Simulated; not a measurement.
According to plane-wave PAW r²SCAN, RuS₂ in the cubic phase (Pa-3; Ru on 4a, S on 8c) relaxes to a = 5.633 Å. Ru has 6 nearest neighbours from 2.36 Å (octahedral); S has 4 nearest neighbours from 2.19 Å (tetrahedral). Against the elements it lies at -0.70 eV/atom, with no fitted shifts.

The Kohn–Sham gap is 0.89 eV (indirect). The valence maximum lies on the Γ–X line, 90 % of the way from Γ and the conduction minimum at Γ.

Measured, for comparison: ΔH_f (eV/atom) -0.71 [room temperature; 298 K; as given in Amanda Wang, Ryan Kingsbury, Matthew McDermott et al., Scientific Reports (2021), doi:10.1038/s41598-021-94550-5] against -0.70. The calculation is for a static lattice.

Symmetry was held in the r²SCAN relaxation. The run is not spin-polarised. The references are the lowest solids computed at this level, not always the standard phases. Scalar-relativistic: spin–orbit coupling is off unless named, which matters more the heavier the elements.

Potentials: the earlier of the program's two PAW sets. The files were generated under PBE; for other functionals the program regenerates the frozen cores, and for LDA and PBEsol the local potential too.
